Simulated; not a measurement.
System: chalcopyrite AgGaSe₂. Method: r²SCAN-D4 (plane waves, PAW).

Run with plane-wave cutoff 560 eV, 8×8×8 k mesh, Fermi–Dirac smearing 0.01 eV, no spin polarisation, scalar-relativistic PAW data made under PBE.

Shape and atoms are relaxed at each volume.

The direct gap at Γ against volume; x = 100 ln(V/24.535 Å³). One gap is withheld.

```
V (Å³/atom)      x  gap (eV)
-----------  -----  --------
23.553       -4.08     1.001
24.044       -2.02     0.936
24.535        0.00     0.878
25.025        1.98     0.825
25.516        3.92         ?
```

Q: Fit a straight line to the rows shown, give the volume deformation potential and predict the withheld gap.

A: Means of the 4 rows: x̄ = -1.030, ȳ = 0.9100 eV. Σ(x − x̄)(y − ȳ) = -0.5921 and Σ(x − x̄)² = 20.404, so the slope is -0.0290 eV per unit of x, and dE_g/d ln V = -2.9 eV. At x = 3.92: 0.9100 + (-0.0290) × (3.92 − (-1.030)) = 0.766 eV. The run gives 0.773 eV, 0.007 eV above the line.

Measured, for comparison: band gap 1.83 eV (temperature not stated, no zero-point or thermal correction, direct or pseudo-direct at Γ; as tabulated in Ghosh et al. (2024), arXiv:2401.16805).

Spin–orbit coupling is not included.
